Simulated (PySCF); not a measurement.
# singlet CF+ at 6 levels

We compute a comparison of 6 runs (HF/3-21G, BLYP/cc-pVTZ, revPBE/cc-pVTZ, wB97M-V/cc-pVTZ, wB97X/cc-pVTZ, CCSDT/cc-pVTZ) of singlet CF+. Input form: a Python script.

The results are computed with PySCF 2.14.0.

4 further runs of the same task are left out: 4 set aside as unsound or not needed. Runs told in other sessions of the task aren't counted.

## Step 1: The structure to begin with

The species is CF+ (2 atoms), meant as a singlet with charge +1. As SMILES of the parent species, `[C]F`. Geometry: relaxed at GFN2-xTB. That shape belongs to the parent species and isn't relaxed for this state.

Bond lengths: C1–F2 1.274 Å.

## Step 2: A single-point energy at HF/3-21G (run 1)

run.py

```python
from pyscf import gto

mol = gto.Mole()
mol.atom = '''
C      0.000000     0.000000     0.000000
F      0.000000     0.000000     2.408267
'''
mol.basis = '3-21g'
mol.charge = 1
mol.unit = 'bohr'
mol.verbose = 3
mol.spin = 0
mol.max_memory = 1860
mol.build()

myscf = mol.RHF()
myscf.conv_tol = 1e-10
myscf.kernel()
if not myscf.converged:
    myscf = myscf.newton().run(myscf.mo_coeff, myscf.mo_occ)

e_tot = myscf.e_tot
print('Final energy', e_tot)
```

Launch:

```
$ OMP_NUM_THREADS=1 python run.py
```

Standard output:

```text
converged SCF energy = -136.066107947534
Final energy -136.06610794753442
```

Wall time 0.81 s (1 thread of Arm Neoverse V1, shared host); peak memory 0.11 GiB.

## Step 3: A single-point energy at BLYP/cc-pVTZ (run 2)

calc.py

```python
from pyscf import gto, dft

mol = gto.M(
    atom='''
C      0.000000     0.000000     0.000000
F      0.000000     0.000000     1.274400
''',
    basis='cc-pvtz',
    verbose=4,
    charge=1,
    max_memory=1860,
    spin=0,
)

mf = dft.RKS(mol)
mf.xc = 'blyp'
mf.grids.level = 5
mf.conv_tol = 1e-10
mf.kernel()
if not mf.converged:
    mf = mf.newton().run(mf.mo_coeff, mf.mo_occ)

energy = mf.e_tot
print('E = %.10f Eh' % energy)
```

Launch:

```
$ OMP_NUM_THREADS=1 python calc.py
```

Standard output:

```text
PySCF version 2.14.0

[INPUT] num. atoms = 2
[INPUT] num. electrons = 14
[INPUT] charge = 1
[INPUT] spin (= nelec alpha-beta = 2S) = 0
[INPUT] symmetry False subgroup None
[INPUT] Mole.unit = angstrom
[INPUT] Symbol           X                Y                Z      unit          X                Y                Z       unit  Magmom
[INPUT]  1 C      0.000000000000   0.000000000000   0.000000000000 AA    0.000000000000   0.000000000000   0.000000000000 Bohr   0.0
[INPUT]  2 F      0.000000000000   0.000000000000   1.274400000000 AA    0.000000000000   0.000000000000   2.408266973146 Bohr   0.0

nuclear repulsion = 22.4227631745763
number of shells = 18
number of NR pGTOs = 84
number of NR cGTOs = 60
basis = cc-pvtz
ecp = {}

******** <class 'pyscf.dft.rks.RKS'> ********
method = RKS
initial guess = minao
damping factor = 0
level_shift factor = 0
DIIS = <class 'pyscf.scf.diis.CDIIS'>
diis_start_cycle = 1
diis_space = 8
diis_damp = 0
SCF conv_tol = 1e-10
SCF conv_tol_grad = None
SCF max_cycles = 50
direct_scf = True
direct_scf_tol = 1e-13
XC library pyscf.dft.libxc version 7.0.0
    S. Lehtola, C. Steigemann, M. J.T. Oliveira, and M. A.L. Marques.,  SoftwareX 7, 1–5 (2018)
XC functionals = blyp
    A. D. Becke.,  Phys. Rev. A 38, 3098 (1988)
    C. Lee, W. Yang, and R. G. Parr.,  Phys. Rev. B 37, 785 (1988)
    B. Miehlich, A. Savin, H. Stoll, and H. Preuss.,  Chem. Phys. Lett. 157, 200 (1989)
radial grids:
    Treutler-Ahlrichs [JCP 102, 346 (1995); DOI:10.1063/1.469408] (M4) radial grids

becke partition: Becke, JCP 88, 2547 (1988); DOI:10.1063/1.454033
pruning grids: <function nwchem_prune>
grids dens level: 5
symmetrized grids: False
atomic radii adjust function: <function treutler_atomic_radii_adjust>
small_rho_cutoff = 0
Set gradient conv threshold to 1e-05
Initial guess from minao.
tot grids = 86856
init E= -137.969450078616
  HOMO = -0.345033591587731  LUMO = -0.113760725256601  gap/eV = 6.29326
cycle= 1 E= -137.39179595244  delta_E= 0.578  |g|= 0.556  |ddm|= 1.14
  HOMO = -0.843686222889691  LUMO = -0.624916730406821  gap/eV = 5.95302
cycle= 2 E= -136.583713496358  delta_E= 0.808  |g|= 2.37  |ddm|= 1.14
  HOMO = -0.799283748803161  LUMO = -0.594305710063142  gap/eV = 5.57774
cycle= 3 E= -137.463926613425  delta_E= -0.88  |g|= 0.206  |ddm|= 0.732
  HOMO = -0.755571349515021  LUMO = -0.54346257725615  gap/eV = 5.77177
cycle= 4 E= -137.470441654785  delta_E= -0.00652  |g|= 0.0461  |ddm|= 0.113
  HOMO = -0.754183899030812  LUMO = -0.541259767668185  gap/eV = 5.79396
cycle= 5 E= -137.470682099505  delta_E= -0.00024  |g|= 0.0109  |ddm|= 0.00902
  HOMO = -0.753056387197121  LUMO = -0.54044730765898  gap/eV = 5.78539
cycle= 6 E= -137.470704986433  delta_E= -2.29e-05  |g|= 0.0017  |ddm|= 0.00569
  HOMO = -0.753150535430159  LUMO = -0.540445390271219  gap/eV = 5.78800
cycle= 7 E= -137.470705560822  delta_E= -5.74e-07  |g|= 7.53e-05  |ddm|= 0.000786
  HOMO = -0.753140428224057  LUMO = -0.540440370893215  gap/eV = 5.78786
cycle= 8 E= -137.470705561762  delta_E= -9.4e-10  |g|= 1.28e-05  |ddm|= 3.85e-05
  HOMO = -0.753141975541677  LUMO = -0.54044189041519  gap/eV = 5.78786
cycle= 9 E= -137.470705561785  delta_E= -2.35e-11  |g|= 1.42e-06  |ddm|= 5.56e-06
  HOMO = -0.753141978644136  LUMO = -0.540441841891969  gap/eV = 5.78787
Extra cycle  E= -137.470705561783  delta_E= 2.42e-12  |g|= 3.96e-06  |ddm|= 1.68e-06
converged SCF energy = -137.470705561783
E = -137.4707055618 Eh
```

Wall time 3.3 s (1 thread of Arm Neoverse V1, shared host); peak memory 0.28 GiB.

## Step 4: The energy at revPBE/cc-pVTZ (run 3)

run.py

```python
from pyscf import gto, dft

mol = gto.M(
    atom='''
C        0.000000       0.000000       0.000000
F        0.000000       0.000000       1.274400
''',
    max_memory=1860,
    verbose=4,
    basis='cc-pvtz',
    charge=1,
)

mf = dft.RKS(mol, xc='revpbe')
mf.grids.level = 5
mf.conv_tol = 1e-10
mf.kernel()
if not mf.converged:
    mf = mf.newton().run(mf.mo_coeff, mf.mo_occ)

e_final = mf.e_tot
print('E(%s) = %.9f' % ('REVPBE', e_final))
```

Launch:

```
$ OMP_NUM_THREADS=1 python run.py
```

Standard output:

```text
PySCF version 2.14.0

[INPUT] num. atoms = 2
[INPUT] num. electrons = 14
[INPUT] charge = 1
[INPUT] spin (= nelec alpha-beta = 2S) = 0
[INPUT] symmetry False subgroup None
[INPUT] Mole.unit = angstrom
[INPUT] Symbol           X                Y                Z      unit          X                Y                Z       unit  Magmom
[INPUT]  1 C      0.000000000000   0.000000000000   0.000000000000 AA    0.000000000000   0.000000000000   0.000000000000 Bohr   0.0
[INPUT]  2 F      0.000000000000   0.000000000000   1.274400000000 AA    0.000000000000   0.000000000000   2.408266973146 Bohr   0.0

nuclear repulsion = 22.4227631745763
number of shells = 18
number of NR pGTOs = 84
number of NR cGTOs = 60
basis = cc-pvtz
ecp = {}

******** <class 'pyscf.dft.rks.RKS'> ********
method = RKS
initial guess = minao
damping factor = 0
level_shift factor = 0
DIIS = <class 'pyscf.scf.diis.CDIIS'>
diis_start_cycle = 1
diis_space = 8
diis_damp = 0
SCF conv_tol = 1e-10
SCF conv_tol_grad = None
SCF max_cycles = 50
direct_scf = True
direct_scf_tol = 1e-13
XC library pyscf.dft.libxc version 7.0.0
    S. Lehtola, C. Steigemann, M. J.T. Oliveira, and M. A.L. Marques.,  SoftwareX 7, 1–5 (2018)
XC functionals = revpbe
    Y. Zhang and W. Yang.,  Phys. Rev. Lett. 80, 890 (1998)
    J. P. Perdew, K. Burke, and M. Ernzerhof.,  Phys. Rev. Lett. 77, 3865 (1996)
    J. P. Perdew, K. Burke, and M. Ernzerhof.,  Phys. Rev. Lett. 78, 1396 (1997)
radial grids:
    Treutler-Ahlrichs [JCP 102, 346 (1995); DOI:10.1063/1.469408] (M4) radial grids

becke partition: Becke, JCP 88, 2547 (1988); DOI:10.1063/1.454033
pruning grids: <function nwchem_prune>
grids dens level: 5
symmetrized grids: False
atomic radii adjust function: <function treutler_atomic_radii_adjust>
small_rho_cutoff = 0
Set gradient conv threshold to 1e-05
[... 1 set-up line as earlier in the session ...]
tot grids = 86856
init E= -137.941561051067
  HOMO = -0.348147616642697  LUMO = -0.113908264453829  gap/eV = 6.37398
cycle= 1 E= -137.368217563401  delta_E= 0.573  |g|= 0.527  |ddm|= 1.13
  HOMO = -0.843395262638811  LUMO = -0.624966903183835  gap/eV = 5.94374
cycle= 2 E= -136.776423162694  delta_E= 0.592  |g|= 2.03  |ddm|= 1.06
  HOMO = -0.800381082519449  LUMO = -0.592257155731869  gap/eV = 5.66334
cycle= 3 E= -137.434391135964  delta_E= -0.658  |g|= 0.222  |ddm|= 0.661
  HOMO = -0.757846471365728  LUMO = -0.542909338906032  gap/eV = 5.84874
cycle= 4 E= -137.44159490613  delta_E= -0.0072  |g|= 0.0342  |ddm|= 0.106
  HOMO = -0.754910948081905  LUMO = -0.539122645973258  gap/eV = 5.87190
cycle= 5 E= -137.441727891649  delta_E= -0.000133  |g|= 0.00932  |ddm|= 0.00731
  HOMO = -0.754127182443257  LUMO = -0.538579290148504  gap/eV = 5.86536
cycle= 6 E= -137.44174414407  delta_E= -1.63e-05  |g|= 0.00149  |ddm|= 0.00453
  HOMO = -0.754173352766884  LUMO = -0.538555699453553  gap/eV = 5.86726
cycle= 7 E= -137.441744564823  delta_E= -4.21e-07  |g|= 6.52e-05  |ddm|= 0.00063
  HOMO = -0.754168831078879  LUMO = -0.538554682803794  gap/eV = 5.86716
cycle= 8 E= -137.441744565531  delta_E= -7.08e-10  |g|= 5.95e-06  |ddm|= 2.66e-05
  HOMO = -0.754169833053066  LUMO = -0.538555484194675  gap/eV = 5.86717
cycle= 9 E= -137.441744565536  delta_E= -5.23e-12  |g|= 8.65e-07  |ddm|= 3.04e-06
  HOMO = -0.754169502325514  LUMO = -0.538555238231901  gap/eV = 5.86716
Extra cycle  E= -137.441744565536  delta_E= -1.14e-13  |g|= 4.31e-07  |ddm|= 9.76e-07
converged SCF energy = -137.441744565536
E(REVPBE) = -137.441744566
```

Run time: 3.3 s. Hardware: 1 thread of Arm Neoverse V1, shared host; peak memory 0.28 GiB.

Runs 4 to 5 aren't shown in full; the table further down has their settings and results.

## Step 5: The energy at CCSDT/cc-pVTZ (run 6)

job.py

```python
from pyscf import gto, cc

mol = gto.M(
    atom='''
C        0.000000       0.000000       0.000000
F        0.000000       0.000000       1.274400
''',
    verbose=4,
    basis='cc-pvtz',
    max_memory=1860,
    charge=1,
)

mf = mol.RHF()
mf.conv_tol = 1e-10
mf.kernel()
if not mf.converged:
    mf = mf.newton().run(mf.mo_coeff, mf.mo_occ)

mycc = cc.CCSDT(mf, frozen=2)
mycc.kernel()
e_final = mycc.e_tot
print(f'total energy: {e_final:.8f} hartree')
```

Launch:

```
$ OMP_NUM_THREADS=1 python job.py
```

Standard output:

```text
PySCF version 2.14.0

[INPUT] num. atoms = 2
[INPUT] num. electrons = 14
[INPUT] charge = 1
[INPUT] spin (= nelec alpha-beta = 2S) = 0
[INPUT] symmetry False subgroup None
[INPUT] Mole.unit = angstrom
[INPUT] Symbol           X                Y                Z      unit          X                Y                Z       unit  Magmom
[INPUT]  1 C      0.000000000000   0.000000000000   0.000000000000 AA    0.000000000000   0.000000000000   0.000000000000 Bohr   0.0
[INPUT]  2 F      0.000000000000   0.000000000000   1.274400000000 AA    0.000000000000   0.000000000000   2.408266973146 Bohr   0.0

nuclear repulsion = 22.4227631745763
number of shells = 18
number of NR pGTOs = 84
number of NR cGTOs = 60
basis = cc-pvtz
ecp = {}

[... 37 lines left out ...]
converged SCF energy = -136.872719506671
[... 16 lines left out ...]
WARN: A large `blksize` is being used, which may cause large memory consumption
[... 3 lines left out ...]
WARN: A large `blksize_oovv` is being used, which may cause large memory consumption
[... 3 lines left out ...]
WARN: A large `blksize_oooo` is being used, which may cause large memory consumption
[... 4 lines left out ...]
Init t2, MP2 energy = -137.232358717756  E_corr(MP2) -0.359639211085
[... 16 lines left out ...]
RCCSDT converged
[... 3 lines left out ...]
total energy: -137.26064983 hartree
```

Run time: 4.1 min. Hardware: 1 thread of Arm Neoverse V1, shared host; peak memory 1.6 GiB.

## Step 6: Overview of the runs

```
run            level  integration grid  nlc grid  energy (Eh)  HOMO energy (eV)  LUMO energy (eV)  HOMO–LUMO gap (eV)  wall time
  1         HF/3-21G                 –         –  -136.066108            -26.93             -8.94               17.99     0.81 s
  2     BLYP/cc-pVTZ                 5         –  -137.470706            -20.49            -14.71                5.79      3.3 s
  3   revPBE/cc-pVTZ                 5         –  -137.441745            -20.52            -14.65                5.87      3.3 s
  4  wB97M-V/cc-pVTZ                 5         1  -137.450120            -24.83            -10.73               14.10       11 s
  5    wB97X/cc-pVTZ                 5         –  -137.442491            -24.99            -10.69               14.30      4.2 s
  6    CCSDT/cc-pVTZ                 –         –  -137.260650            -26.84             -8.41               18.43    4.1 min
```

## Step 7: Results

| quantity | value |
| --- | --- |
| run 6: total energy | -137.26065 Eh |
| run 6: HOMO energy (Hartree–Fock orbitals) | -26.84 eV |
| run 6: LUMO energy (Hartree–Fock orbitals) | -8.41 eV |
| run 6: HOMO–LUMO gap (Hartree–Fock orbitals) | 18.43 eV |
| run 6: correlation energy (2 core orbitals frozen) | -387.9 mEh |
| run 6: T1 diagnostic | 0.028 |

What this shows: Over runs 1, 2, 3, 4, 5 the HOMO–LUMO gap runs from 5.79 eV (BLYP/cc-pVTZ) to 17.99 eV (HF/3-21G). The two ends differ in method and basis. Totals of different functionals can't be ranked against each other. All runs together took 4.4 min, the longest 4.1 min.
